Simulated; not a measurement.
# Si2HO+ (triplet): one geometry, many settings

What do other methods and options give for Si2HO+ (triplet) at this geometry, and how long do they take?

Computed with an electronic-structure code, Gaussian basis. Level: the settings change from run to run.

22 further runs of the same task are left out: 7 that didn't finish, 15 set aside as unsound or not needed.

## Step 1: The geometry

The geometry is a PBE0/def2-TZVP stationary point (not a proven minimum) of the parent state, kept for this charge and spin.

4 atoms, charge 1, spin multiplicity 3.

Atoms are counted from 1 here; the program's logs count them from 0.

Bond lengths: Si1–O2 1.618 Å, O2–Si3 1.672 Å, Si3–H4 1.536 Å. Angles: Si1–O2–Si3 174.1°, O2–Si3–H4 95.2°.

## Step 2: MRCISD+Q(relaxed)(12,7)/STO-3G

The input, in.yaml:

```yaml
crystal:
  periodic: [false, false, false]
  atoms:
    - {symbol: Si, position_ang: [0.000000, 0.019217, 1.662780]}
    - {symbol: O, position_ang: [0.000000, 0.046850, 0.045269]}
    - {symbol: Si, position_ang: [0.000000, -0.096716, -1.620718]}
    - {symbol: H, position_ang: [0.000000, 1.415798, -1.890609]}
basis:
  gaussian: {orbitals: STO-3G}
total_charge: 1
magnetization: {spin_polarized: false, initial_magnetization: 2}
hamiltonian: {pseudopotentials: {relativity: scalar}}
correlation: {method: fic_mrcisd_q_relaxed, electrons: outside_noble_gas, active_space: {window: {electrons: 12, orbitals: 7}}}
```

On the command line:

```bash
$ dft run in.yaml --threads 1 --pin off --events-out ev --progress --plain --max-ram 2393MiB
```

The log of the run (excerpt; [...] marks lines left out):

```text
Functional definition: HF
  name "HF"
  cite "Fock, Z. Phys. 61, 126 (1930) doi:10.1007/BF01340294"
  parent pbe
[...]
274 factors; integrals over basis functions are off by at most 3.0e-5 eV
[...]
mean field -17588.68805503 eV, -646.3723639815 hartree, gradient 7.2e-7 eV, S^2 2.000000; 11 other end points of the search recorded, 0 dependent functions left out
reference -17588.68805503 eV, -646.3723639815 hartree; 19, 17 occupied and 5, 7 virtual orbitals, 274 factors
state -17588.69233394 eV, -646.3725212285 hartree
contracted CI cycle   1: correlation 0.00000000 eV, 0.0000000000 hartree, residual 1.27e1 eV
contracted CI cycle   2: correlation -3.12931497 eV, -0.1150002041 hartree, residual 3.88e0 eV
contracted CI cycle   3: correlation -3.58428878 eV, -0.1317201830 hartree, residual 1.43e0 eV
contracted CI cycle   4: correlation -3.65131974 eV, -0.1341835257 hartree, residual 4.86e-1 eV
contracted CI cycle   5: correlation -3.65769686 eV, -0.1344178804 hartree, residual 2.22e-1 eV
contracted CI cycle   6: correlation -3.65903491 eV, -0.1344670526 hartree, residual 9.48e-2 eV
contracted CI cycle   7: correlation -3.65931023 eV, -0.1344771706 hartree, residual 3.64e-2 eV
contracted CI cycle   8: correlation -3.65935300 eV, -0.1344787424 hartree, residual 1.84e-2 eV
contracted CI cycle   9: correlation -3.65936354 eV, -0.1344791298 hartree, residual 8.57e-3 eV
contracted CI cycle  10: correlation -3.65936530 eV, -0.1344791944 hartree, residual 3.42e-3 eV
[...]
contracted CI cycle   2: correlation -2.51307259 eV, -0.0923537144 hartree, residual 3.51e0 eV
contracted CI cycle   3: correlation -3.01619439 eV, -0.1108430993 hartree, residual 1.76e0 eV
contracted CI cycle   4: correlation -3.12880138 eV, -0.1149813300 hartree, residual 8.76e-1 eV
contracted CI cycle   5: correlation -3.16578666 eV, -0.1163405139 hartree, residual 4.51e-1 eV
contracted CI cycle   6: correlation -3.17264289 eV, -0.1165924757 hartree, residual 2.25e-1 eV
contracted CI cycle   7: correlation -3.17394942 eV, -0.1166404899 hartree, residual 1.04e-1 eV
contracted CI cycle   8: correlation -3.17427884 eV, -0.1166525958 hartree, residual 4.37e-2 eV
contracted CI cycle   9: correlation -3.17433877 eV, -0.1166547982 hartree, residual 1.74e-2 eV
contracted CI cycle  10: correlation -3.17434921 eV, -0.1166551819 hartree, residual 8.01e-3 eV
contracted CI cycle  11: correlation -3.17435168 eV, -0.1166552724 hartree, residual 4.33e-3 eV
contracted CI cycle  12: correlation -3.17435241 eV, -0.1166552992 hartree, residual 2.59e-3 eV
contracted CI cycle  13: correlation -3.17435268 eV, -0.1166553094 hartree, residual 1.41e-3 eV
contracted CI cycle  14: correlation -3.17435276 eV, -0.1166553123 hartree, residual 7.77e-4 eV
contracted CI cycle  15: correlation -3.17435278 eV, -0.1166553131 hartree, residual 3.85e-4 eV
state -17587.29254853 eV, -646.3210800633 hartree; corrected -17590.96313085 eV, -646.4559714757 hartree
state -17588.69233394 eV, -646.3725212285 hartree; corrected -17592.82871516 eV, -646.5245304344 hartree
WARN: 3 active orbitals are nearly empty or full. The corrections depend on them more than the energy does, and are more stable in an active space without them
Total energy: -17592.82871516 eV, -646.5245304344 hartree
Relativity: scalar
```

It took 3 s on 1 thread of Arm Neoverse V1, shared host.

From the report: 20 determinants; active occupations 2.00, 2.00, 2.00, 2.00, 2.00, 1.00, 1.00. 

## Step 3: CCSD(T) on ROHF/STO-3G

Edit in.yaml of step 2 so:

```diff
@@ -11,3 +11,5 @@
 magnetization: {spin_polarized: false, initial_magnetization: 2}
-hamiltonian: {pseudopotentials: {relativity: scalar}}
-correlation: {method: fic_mrcisd_q_relaxed, electrons: outside_noble_gas, active_space: {window: {electrons: 12, orbitals: 7}}}
+correlation: {method: ccsd_t, electrons: valence}
+accuracy: high
+scf: {omitted_lower_state_checks: [cluster_reference]}
+output: {forces: true}
```

Same command.

The log of the run (excerpt; [...] marks lines left out):

```text
Functional definition: HF
  name "HF"
  cite "Fock, Z. Phys. 61, 126 (1930) doi:10.1007/BF01340294"
  parent pbe
[...]
424 factors; integrals over basis functions are off by at most 2.1e-8 eV
[...]
mean field -17562.36915520 eV, -645.4051622523 hartree, gradient 1.3e-8 eV, S^2 2.000000; 11 other end points of the search recorded, 0 dependent functions left out
11 core orbitals not correlated: weight in the atoms' cores, before any rotation towards them, 1.000 or more for the frozen orbitals, at most 0.000 for the correlated occupied ones
reference -17562.36915520 eV, -645.4051622523 hartree; 8, 6 occupied and 5, 7 virtual orbitals, 424 factors
second order -3.41936402 eV of doubles, -0.01379847 eV of singles
cycle   1  -3.16759184 eV  change    2.7e-1 eV  update   2.0e-1
[...]
cycle  28  -3.87167441 eV  change  -2.3e-11 eV  update   1.7e-9
perturbative correction -0.43846995 eV, -0.0161134736 hartree
[...]
Total energy: -17566.67929956 eV, -645.5635571361 hartree
Atom 0 at     0.000000     0.019217     1.662780 Å, force    -0.000000     0.093164    -2.404474 eV/Å
Atom 1 at     0.000000     0.046850     0.045269 Å, force     0.000000    -0.696041     3.891274 eV/Å
Atom 2 at     0.000000    -0.096716    -1.620718 Å, force    -0.000000     1.955964    -0.978769 eV/Å
Atom 3 at     0.000000     1.415798    -1.890609 Å, force     0.000000    -1.353087    -0.508030 eV/Å
Dipole moment:     0.000000    -0.183518     0.146201 e Å
Checks for a lower state left out: cluster_reference
```

It took 1.5 s on 1 thread of Arm Neoverse V1, shared host.

From the report: correlation -4.3101 eV; T1 0.050; largest double amplitude 0.08.

## Step 4: MP2 on ROHF/cc-pVDZ

Edit in.yaml of step 3 so:

```diff
@@ -8,8 +8,6 @@
 basis:
-  gaussian: {orbitals: STO-3G}
+  gaussian: {orbitals: cc-pVDZ}
 total_charge: 1
 magnetization: {spin_polarized: false, initial_magnetization: 2}
-correlation: {method: ccsd_t, electrons: valence}
-accuracy: high
-scf: {omitted_lower_state_checks: [cluster_reference]}
-output: {forces: true}
+correlation: {method: mp2, electrons: valence}
+scf: {lower_state_search: off}
```

Launched as before.

The log of the run (excerpt; [...] marks lines left out):

```text
Functional definition: HF
  name "HF"
  cite "Fock, Z. Phys. 61, 126 (1930) doi:10.1007/BF01340294"
  parent pbe
[...]
540 factors; integrals over basis functions are off by at most 1.2e-3 eV
[...]
mean field -17769.28873276 eV, -653.0093164725 hartree, gradient 2.1e-6 eV, S^2 2.000000; 0 other end points of the search recorded, 0 dependent functions left out
11 core orbitals not correlated: weight in the atoms' cores, before any rotation towards them, 1.000 or more for the frozen orbitals, at most 0.000 for the correlated occupied ones
reference -17769.28873276 eV, -653.0093164725 hartree; 8, 6 occupied and 36, 38 virtual orbitals, 540 factors
second order -8.28599983 eV of doubles, -0.03180600 eV of singles
Total energy: -17777.60653859 eV, -653.3149901986 hartree
Checks for a lower state left out: stability, starts, cluster_reference, orbital_swaps, neighbouring_geometries, increment
```

Wall time 0.36 s (1 thread of Arm Neoverse V1, shared host).

## Step 5: BCCD/cc-pVDZ

Edit in.yaml of step 4 so:

```diff
@@ -11,3 +11,5 @@
 magnetization: {spin_polarized: false, initial_magnetization: 2}
-correlation: {method: mp2, electrons: valence}
-scf: {lower_state_search: off}
+hamiltonian: {xc: {name: PBE0}}
+correlation: {method: bccd, electrons: valence}
+scf: {lower_state_search: light}
+output: {forces: true}
```

Same command.

The log of the run (excerpt; [...] marks lines left out):

```text
Functional definition: PBE0
  name "PBE0"
  cite "Adamo & Barone, J. Chem. Phys. 110, 6158 (1999) doi:10.1063/1.478522"
  cite "Perdew, Burke & Ernzerhof, Phys. Rev. Lett. 77, 3865 (1996) doi:10.1103/PhysRevLett.77.3865"
  parent pbe
[...]
540 factors; integrals over basis functions are off by at most 1.2e-3 eV
[...]
mean field -17799.89920082 eV, -654.1342304252 hartree, gradient 1.9e-6 eV, S^2 2.000000; 2 other end points of the search recorded, 0 dependent functions left out
[...]
11 core orbitals not correlated: weight in the atoms' cores, before any rotation towards them, 1.000 or more for the frozen orbitals, at most 0.000 for the correlated occupied ones
reference -17768.52973160 eV, -652.9814236941 hartree; 8, 6 occupied and 36, 38 virtual orbitals, 540 factors
second order -9.07073800 eV of doubles, -0.41188998 eV of singles
cycle   1  -9.20379098 eV  change    1.7e-1 eV  update   1.3e-1
[...]
cycle  19  -9.73004101 eV  change    6.7e-8 eV  update   2.6e-7
WARN: these amplitudes may be one of several solutions (largest doubles amplitude 0.07, level shift 0.35 eV)
[...]
Total energy: -17778.25977261 eV, -653.3389961060 hartree
Atom 0 at     0.000000     0.019217     1.662780 Å, force     0.000000     0.046634    -0.470218 eV/Å
Atom 1 at     0.000000     0.046850     0.045269 Å, force     0.000000    -0.552810     3.176475 eV/Å
Atom 2 at     0.000000    -0.096716    -1.620718 Å, force    -0.000000     1.130816    -2.044586 eV/Å
Atom 3 at     0.000000     1.415798    -1.890609 Å, force    -0.000000    -0.624640    -0.661671 eV/Å
Dipole moment:    -0.000000    -0.077462     0.557088 e Å
```

Run time: 13 s. Hardware: 1 thread of Arm Neoverse V1, shared host.

From the report: correlation -9.7300 eV; largest double amplitude 0.07. The report flags that the cluster equations may have other roots.

(Part 1 of 2 ends here.)
